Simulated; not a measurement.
**B2H (quartet): correlated methods under varied settings at distance B1–B2 = 1.520 Å**

What do other methods and options give for B2H (quartet) at this geometry, and how long do they take?

Program: an electronic-structure code, Gaussian basis. Level of theory: the settings change from run to run. These are calculated values, not measurements.

22 further runs of the same task are left out: 15 that didn't finish, 7 set aside as unsound or not needed.

### 1 The geometry

The geometry derives from a PBE0/def2-TZVP stationary point (not a proven minimum). One bond is set to the value named and the two fragments are kept rigid.

3 atoms, charge 0, spin multiplicity 4.

Atoms are counted from 1 here; the program's logs count them from 0.

Bond lengths: B1–B2 1.520 Å, B1–H3 1.178 Å. Angles: B2–B1–H3 180.0°.

### 2 CISD/def2-SVP

Input file in.yaml:

```yaml
crystal:
  periodic: [false, false, false]
  atoms:
    - {symbol: B, position_ang: [0.000000, 0.000000, 0.114060]}
    - {symbol: B, position_ang: [0.000000, 0.000000, -1.406367]}
    - {symbol: H, position_ang: [0.000000, 0.000000, 1.292307]}
basis:
  gaussian: {orbitals: def2-SVP, fitting: {mean_field: def2-universal-jkfit}}
magnetization: {spin_polarized: false, initial_magnetization: 3}
correlation: {active_space: {ras: {orbitals: [2, 3, 26], electrons: 7, max_holes: 2, max_particles: 2}, fixed_orbitals: true}}
```

On the command line:

```console
$ dft run in.yaml --threads 1 --pin off --events-out ev --progress --plain --max-ram 2393MiB
```

Log:

```text
Functional definition: HF
  name "HF"
  cite "Fock, Z. Phys. 61, 126 (1930) doi:10.1007/BF01340294"
  parent pbe
  exchange = exact_x
  correlation = 0
168 factors; integrals over basis functions are off by at most 2.2e-1 eV
mean field evaluation 1: about -1352.3331 eV, gradient 1.0e1 eV
mean field evaluation 2: about -1353.5413 eV, gradient 3.8e0 eV
mean field evaluation 4: about -1353.7809 eV, gradient 6.1e-1 eV
mean field evaluation 8: about -1353.7881 eV, gradient 1.3e-6 eV
mean field -1353.78811909 eV, -49.7507957462 hartree, gradient 1.3e-6 eV, S^2 3.750000; 0 other end points of the search recorded, 0 dependent functions left out
reference -1353.78811909 eV, -49.7507957462 hartree; 7, 4 occupied and 26, 29 virtual orbitals, 168 factors
state -1357.15906475 eV, -49.8746757141 hartree
Total energy: -1357.15906475 eV, -49.8746757141 hartree
```

Wall time 1.4 s (1 thread of Arm Neoverse V1, shared host).

From the report: 10,048 determinants.

### 3 HF/6-31G

Input file in.yaml:

```yaml
crystal:
  periodic: [false, false, false]
  atoms:
    - {symbol: B, position_ang: [0.000000, 0.000000, 0.114060]}
    - {symbol: B, position_ang: [0.000000, 0.000000, -1.406367]}
    - {symbol: H, position_ang: [0.000000, 0.000000, 1.292307]}
basis:
  gaussian: {orbitals: 6-31G}
magnetization: {spin_polarized: true, initial_magnetization: 3}
hamiltonian: {xc: hf}
accuracy: high
output: {orbitals: {seedname: orbitals}}
```

The command is unchanged.

Log:

```text
Functional definition: HF
  name "HF"
  cite "Fock, Z. Phys. 61, 126 (1930) doi:10.1007/BF01340294"
  parent pbe
  exchange = exact_x
  correlation = 0
454 factors; integrals over basis functions are off by at most 3.3e-9 eV
mean field evaluation 1: about -1353.1280 eV, gradient 8.6e0 eV
mean field evaluation 2: about -1353.1368 eV, gradient 8.6e0 eV
mean field evaluation 4: about -1354.4824 eV, gradient 1.5e0 eV
mean field evaluation 8: about -1354.5557 eV, gradient 1.1e-1 eV
mean field -1354.55604582 eV, -49.7790165327 hartree, gradient 1.4e-8 eV, S^2 3.755455; 0 other end points of the search recorded, 0 dependent functions left out
reference -1354.55604582 eV, -49.7790165327 hartree; 7, 4 occupied and 13, 16 virtual orbitals, 454 factors
Total energy: -1354.55604582 eV, -49.7790165327 hartree
```

Run time: 0.15 s. Hardware: 1 thread of Arm Neoverse V1, shared host.

From the report: ⟨S²⟩ of the determinant 3.755 (pure quartet: 3.75).

### 4 MRCISD+Q(3,4)/6-31G

Input file in.yaml:

```yaml
crystal:
  periodic: [false, false, false]
  atoms:
    - {symbol: B, position_ang: [0.000000, 0.000000, 0.114060]}
    - {symbol: B, position_ang: [0.000000, 0.000000, -1.406367]}
    - {symbol: H, position_ang: [0.000000, 0.000000, 1.292307]}
basis:
  gaussian: {orbitals: 6-31G}
magnetization: {spin_polarized: false, initial_magnetization: 3}
correlation: {method: fic_mrcisd_q, electrons: outside_noble_gas, active_space: {window: {electrons: 3, orbitals: 4}}}
```

Launched as before.

Log, cut to the lines that bear on the results:

```text
Functional definition: HF
  name "HF"
  cite "Fock, Z. Phys. 61, 126 (1930) doi:10.1007/BF01340294"
  parent pbe
[...]
284 factors; integrals over basis functions are off by at most 2.3e-4 eV
[...]
mean field -1354.51606516 eV, -49.7775472708 hartree, gradient 1.6e-6 eV, S^2 3.750000; 0 other end points of the search recorded, 0 dependent functions left out
reference -1354.51606516 eV, -49.7775472708 hartree; 7, 4 occupied and 13, 16 virtual orbitals, 284 factors
state -1354.51606516 eV, -49.7775472708 hartree
contracted CI cycle   1: correlation 0.00000000 eV, 0.0000000000 hartree, residual 1.00e1 eV
contracted CI cycle   2: correlation -2.15315906 eV, -0.0791271359 hartree, residual 1.59e0 eV
contracted CI cycle   3: correlation -2.23208253 eV, -0.0820275199 hartree, residual 4.69e-1 eV
contracted CI cycle   4: correlation -2.23905653 eV, -0.0822838098 hartree, residual 1.67e-1 eV
contracted CI cycle   5: correlation -2.23994310 eV, -0.0823163907 hartree, residual 7.60e-2 eV
contracted CI cycle   6: correlation -2.24012337 eV, -0.0823230154 hartree, residual 2.41e-2 eV
contracted CI cycle   7: correlation -2.24014157 eV, -0.0823236844 hartree, residual 8.09e-3 eV
contracted CI cycle   8: correlation -2.24014339 eV, -0.0823237513 hartree, residual 2.58e-3 eV
contracted CI cycle   9: correlation -2.24014358 eV, -0.0823237580 hartree, residual 7.77e-4 eV
contracted CI cycle  10: correlation -2.24014359 eV, -0.0823237586 hartree, residual 2.44e-4 eV
state -1354.51606516 eV, -49.7775472708 hartree; corrected -1356.90377784 eV, -49.8652940933 hartree
WARN: 1 active orbitals are nearly empty or full. The corrections depend on them more than the energy does, and are more stable in an active space without them
Total energy: -1356.90377784 eV, -49.8652940933 hartree
```

Run time: 0.42 s. Hardware: 1 thread of Arm Neoverse V1, shared host.

From the report: 2 determinants; active occupations 1.00, 1.00, 1.00, 0.00. The report marks this result as in doubt.

### 5 CISDT/6-31G

Input file in.yaml:

```yaml
crystal:
  periodic: [false, false, false]
  atoms:
    - {symbol: B, position_ang: [0.000000, 0.000000, 0.114060]}
    - {symbol: B, position_ang: [0.000000, 0.000000, -1.406367]}
    - {symbol: H, position_ang: [0.000000, 0.000000, 1.292307]}
basis:
  gaussian: {orbitals: 6-31G, point_charges: [{charge: -1.00, position_ang: [2.560, -0.823, 0.675]}]}
magnetization: {spin_polarized: false, initial_magnetization: 3}
correlation: {active_space: {ras: {orbitals: [2, 3, 13], electrons: 7, max_holes: 3, max_particles: 3}, fixed_orbitals: true}}
```

The command is unchanged.

Log:

```text
Functional definition: HF
  name "HF"
  cite "Fock, Z. Phys. 61, 126 (1930) doi:10.1007/BF01340294"
  parent pbe
  exchange = exact_x
  correlation = 0
284 factors; integrals over basis functions are off by at most 2.3e-4 eV
mean field evaluation 1: about -1353.2672 eV, gradient 1.0e1 eV
mean field evaluation 2: about -1353.2740 eV, gradient 1.0e1 eV
mean field evaluation 4: about -1354.8143 eV, gradient 2.5e0 eV
mean field evaluation 8: about -1354.8910 eV, gradient 1.2e-1 eV
mean field -1354.89114469 eV, -49.7913311891 hartree, gradient 1.5e-6 eV, S^2 3.750000; 0 other end points of the search recorded, 0 dependent functions left out
reference -1354.89114469 eV, -49.7913311891 hartree; 7, 4 occupied and 13, 16 virtual orbitals, 284 factors
state -1357.19144759 eV, -49.8758657615 hartree
Total energy: -1357.19144759 eV, -49.8758657615 hartree
```

Run time: 0.96 s. Hardware: 1 thread of Arm Neoverse V1, shared host.

From the report: 91,348 determinants.

### 6 CASSCF(3,7)/6-31G*

Input file in.yaml:

```yaml
crystal:
  periodic: [false, false, false]
  atoms:
    - {symbol: B, position_ang: [0.000000, 0.000000, 0.114060]}
    - {symbol: B, position_ang: [0.000000, 0.000000, -1.406367]}
    - {symbol: H, position_ang: [0.000000, 0.000000, 1.292307]}
basis:
  gaussian: {orbitals: "6-31G*"}
magnetization: {spin_polarized: false, initial_magnetization: 3}
hamiltonian: {pseudopotentials: {relativity: scalar}}
correlation: {active_space: {window: {electrons: 3, orbitals: 7}}}
```

The command is unchanged.

Log:

```text
Functional definition: HF
  name "HF"
  cite "Fock, Z. Phys. 61, 126 (1930) doi:10.1007/BF01340294"
  parent pbe
  exchange = exact_x
  correlation = 0
312 factors; integrals over basis functions are off by at most 1.1e-3 eV
mean field evaluation 1: about -1353.7475 eV, gradient 1.0e1 eV
mean field evaluation 2: about -1353.7527 eV, gradient 1.0e1 eV
mean field evaluation 4: about -1355.1598 eV, gradient 1.3e0 eV
mean field evaluation 8: about -1355.1992 eV, gradient 7.6e-2 eV
mean field -1355.19927939 eV, -49.8026549307 hartree, gradient 2.2e-6 eV, S^2 3.750000; 0 other end points of the search recorded, 0 dependent functions left out
reference -1355.19927939 eV, -49.8026549307 hartree; 7, 4 occupied and 25, 28 virtual orbitals, 312 factors
state -1355.62945642 eV, -49.8184636449 hartree
Total energy: -1355.62945642 eV, -49.8184636449 hartree
Relativity: scalar
```

It took 0.69 s on 1 thread of Arm Neoverse V1, shared host.

From the report: 35 determinants; active occupations 1.00, 0.98, 0.98, 0.02, 0.02, 0.00, 0.00.

### 7 BCCD/6-31G

Input file in.yaml:

```yaml
crystal:
  periodic: [false, false, false]
  atoms:
    - {symbol: B, position_ang: [0.000000, 0.000000, 0.114060]}
    - {symbol: B, position_ang: [0.000000, 0.000000, -1.406367]}
    - {symbol: H, position_ang: [0.000000, 0.000000, 1.292307]}
basis:
  gaussian: {orbitals: 6-31G}
magnetization: {spin_polarized: true, initial_magnetization: 3}
hamiltonian: {xc: {name: B3LYP}}
correlation: {method: bccd, electrons: outside_noble_gas}
```

Launched as before.

Log, cut to the lines that bear on the results:

```text
Functional definition: B3LYP
  name "B3LYP"
  cite "Stephens, Devlin, Chabalowski & Frisch, J. Phys. Chem. 98, 11623 (1994) doi:10.1021/j100096a001"
  cite "Becke, Phys. Rev. A 38, 3098 (1988) doi:10.1103/PhysRevA.38.3098"
  cite "Lee, Yang & Parr, Phys. Rev. B 37, 785 (1988) doi:10.1103/PhysRevB.37.785"
  cite "Vosko, Wilk & Nusair, Can. J. Phys. 58, 1200 (1980) doi:10.1139/p80-159"
[...]
284 factors; integrals over basis functions are off by at most 2.3e-4 eV
[...]
mean field -1362.96673814 eV, -50.0881037748 hartree, gradient 9.7e-6 eV, S^2 3.751985; 0 other end points of the search recorded, 0 dependent functions left out
2 core orbitals not correlated: weight in the atoms' cores, before any rotation towards them, 1.000 or more for the frozen orbitals, at most 0.000 for the correlated occupied ones
reference -1354.37665882 eV, -49.7724241820 hartree; 5, 2 occupied and 13, 16 virtual orbitals, 284 factors
second order -1.84543534 eV of doubles, -0.09392811 eV of singles
cycle   1  -2.27228341 eV  change   -3.4e-1 eV  update   4.9e-2
[...]
cycle  10  -2.42659297 eV  change   -1.9e-6 eV  update   3.2e-6
Total energy: -1356.80325178 eV, -49.8615998287 hartree
```

It took 0.6 s on 1 thread of Arm Neoverse V1, shared host.

From the report: ⟨S²⟩ of the determinant 3.752 (pure quartet: 3.75); correlation -2.4266 eV; largest double amplitude 0.10.

### 8 CCSD/cc-pVDZ

Input file in.yaml:

```yaml
crystal:
  periodic: [false, false, false]
  atoms:
    - {symbol: B, position_ang: [0.000000, 0.000000, 0.114060]}
    - {symbol: B, position_ang: [0.000000, 0.000000, -1.406367]}
    - {symbol: H, position_ang: [0.000000, 0.000000, 1.292307]}
basis:
  gaussian: {orbitals: cc-pVDZ, point_charges: [{charge: 1.00, position_ang: [3.897, 0.342, 0.187]}]}
magnetization: {spin_polarized: true, initial_magnetization: 3}
hamiltonian: {xc: {name: r2SCAN}}
correlation: {method: ccsd, electrons: valence}
output: {forces: true}
```

Launched as before.

Log, cut to the lines that bear on the results:

```text
Functional definition: r2SCAN
  name "r2SCAN"
  cite "Furness, Kaplan, Ning, Perdew & Sun, J. Phys. Chem. Lett. 11, 8208 (2020) doi:10.1021/acs.jpclett.0c02405"
  cite "Furness, Kaplan, Ning, Perdew & Sun, J. Phys. Chem. Lett. 11, 9248 (2020) doi:10.1021/acs.jpclett.0c03077"
  parent r2scan
[...]
308 factors; integrals over basis functions are off by at most 1.3e-3 eV
[...]
mean field -1362.47992290 eV, -50.0702136445 hartree, gradient 1.4e-6 eV, S^2 3.755288; 0 other end points of the search recorded, 0 dependent functions left out
2 core orbitals not correlated: weight in the atoms' cores, before any rotation towards them, 1.000 or more for the frozen orbitals, at most 0.000 for the correlated occupied ones
reference -1354.97356828 eV, -49.7943602004 hartree; 5, 2 occupied and 26, 29 virtual orbitals, 308 factors
second order -2.86616263 eV of doubles, -0.09752761 eV of singles
cycle   1  -3.40966637 eV  change   -4.5e-1 eV  update   4.9e-2
[...]
cycle  10  -3.56799648 eV  change   -2.7e-6 eV  update   2.8e-6
[...]
Total energy: -1358.54156476 eV, -49.9254816525 hartree
Atom 0 at     0.000000     0.000000     0.114060 Å, force    -0.006001    -0.000527     0.666171 eV/Å
Atom 1 at     0.000000     0.000000    -1.406367 Å, force     0.086282     0.007572    -1.040386 eV/Å
Atom 2 at     0.000000     0.000000     1.292307 Å, force    -0.000240    -0.000021     0.409448 eV/Å
Dipole moment:    -0.153654    -0.013485     0.064074 e Å
```

It took 2.7 s on 1 thread of Arm Neoverse V1, shared host.

From the report: ⟨S²⟩ of the determinant 3.755 (pure quartet: 3.75); correlation -3.5680 eV; T1 0.015; largest double amplitude 0.08. The orbitals are Kohn-Sham ones, so correlation energy and T1 don't compare with those on Hartree-Fock orbitals.

### 9 HF/def2-mTZVP

Input file in.yaml:

```yaml
crystal:
  periodic: [false, false, false]
  atoms:
    - {symbol: B, position_ang: [0.000000, 0.000000, 0.114060]}
    - {symbol: B, position_ang: [0.000000, 0.000000, -1.406367]}
    - {symbol: H, position_ang: [0.000000, 0.000000, 1.292307]}
basis:
  gaussian: {orbitals: def2-mTZVP}
magnetization: {spin_polarized: false, initial_magnetization: 3}
hamiltonian: {xc: hf}
output: {orbitals: {seedname: orbitals}}
```

Same command.

Log:

```text
Functional definition: HF
  name "HF"
  cite "Fock, Z. Phys. 61, 126 (1930) doi:10.1007/BF01340294"
  parent pbe
  exchange = exact_x
  correlation = 0
387 factors; integrals over basis functions are off by at most 9.6e-4 eV
mean field evaluation 1: about -1353.5954 eV, gradient 1.1e1 eV
mean field evaluation 2: about -1353.6108 eV, gradient 1.1e1 eV
mean field evaluation 4: about -1355.1630 eV, gradient 1.2e0 eV
mean field evaluation 8: about -1355.2089 eV, gradient 3.7e-3 eV
mean field -1355.20893683 eV, -49.8030098349 hartree, gradient 2.1e-5 eV, S^2 3.750000; 0 other end points of the search recorded, 0 dependent functions left out
reference -1355.20893683 eV, -49.8030098349 hartree; 7, 4 occupied and 34, 37 virtual orbitals, 387 factors
Total energy: -1355.20893683 eV, -49.8030098349 hartree
```

Wall time 0.18 s (1 thread of Arm Neoverse V1, shared host).

### 10 CCSD(T) on UHF/6-31G

Input file in.yaml:

```yaml
crystal:
  periodic: [false, false, false]
  atoms:
    - {symbol: B, position_ang: [0.000000, 0.000000, 0.114060]}
    - {symbol: B, position_ang: [0.000000, 0.000000, -1.406367]}
    - {symbol: H, position_ang: [0.000000, 0.000000, 1.292307]}
basis:
  gaussian: {orbitals: 6-31G}
magnetization: {spin_polarized: true, initial_magnetization: 3}
correlation: {method: ccsd_t, electrons: valence}
accuracy: high
```

Launched as before.

Log, cut to the lines that bear on the results:

```text
Functional definition: HF
  name "HF"
  cite "Fock, Z. Phys. 61, 126 (1930) doi:10.1007/BF01340294"
  parent pbe
[...]
454 factors; integrals over basis functions are off by at most 3.3e-9 eV
[...]
mean field -1354.55604582 eV, -49.7790165327 hartree, gradient 1.4e-8 eV, S^2 3.755455; 0 other end points of the search recorded, 0 dependent functions left out
2 core orbitals not correlated: weight in the atoms' cores, before any rotation towards them, 1.000 or more for the frozen orbitals, at most 0.000 for the correlated occupied ones
reference -1354.55604582 eV, -49.7790165327 hartree; 5, 2 occupied and 13, 16 virtual orbitals, 454 factors
second order -1.73333144 eV of doubles, -0.00000000 eV of singles
cycle   1  -2.09072696 eV  change   -3.6e-1 eV  update   5.3e-2
[...]
cycle  21  -2.28265342 eV  change   2.9e-10 eV  update  3.1e-10
perturbative correction -0.05274100 eV, -0.0019381961 hartree
Total energy: -1356.89144023 eV, -49.8648406945 hartree
```

Wall time 0.36 s (1 thread of Arm Neoverse V1, shared host).

From the report: ⟨S²⟩ of the determinant 3.755 (pure quartet: 3.75); correlation -2.3354 eV; T1 0.017; largest double amplitude 0.10.

### 11 All runs side by side

Where basis and cores are those of an earlier FCI/6-31G run (-1356.9141 eV), and the state is the same kind, the miss against it is given. † marks a result that the program doubts.

| level | correlated | functions | energy (eV) | from FCI (meV) | time |
| --- | --- | --- | --- | --- | --- |
| CISD/def2-SVP | valence | 33 | -1357.1591 |  | 1.4 s |
| HF/6-31G |  | 20 | -1354.5560 | 2358.1 | 0.15 s |
| MRCISD+Q(3,4)/6-31G † | outside noble gas | 20 | -1356.9038 | 10.3 | 0.42 s |
| CISDT/6-31G (beside a point charge) | outside noble gas | 20 | -1357.1914 |  | 0.96 s |
| CASSCF(3,7)/6-31G* (relativity set) |  | 32 | -1355.6295 |  | 0.69 s |
| BCCD/6-31G (on B3LYP orbitals) | outside noble gas | 20 | -1356.8033 | 110.9 | 0.6 s |
| CCSD/cc-pVDZ (beside a point charge, on r2SCAN orbitals) | valence | 33 | -1358.5416 |  | 2.7 s |
| HF/def2-mTZVP |  | 41 | -1355.2089 |  | 0.18 s |
| CCSD(T) on UHF/6-31G | valence | 20 | -1356.8914 | 22.7 | 0.36 s |

### 12 Summary of results

| quantity | value |
| --- | --- |
| runs | 9 |
| quickest | HF/6-31G, 0.15 s |
| slowest | CCSD/cc-pVDZ (beside a point charge, on r2SCAN orbitals), 2.7 s |

What this shows: Total energies in different bases, with other cores or another treatment of relativity can't be set against each other. CCSD/cc-pVDZ (beside a point charge, on r2SCAN orbitals) took 18 times as long as HF/6-31G; the jobs differ in more than the method. Among the correlated runs with a miss given, it spans +10 to +111 meV. Hartree-Fock, CASSCF and CASCI lack dynamic correlation by design. Cores frozen from Kohn-Sham orbitals shift the total energy.
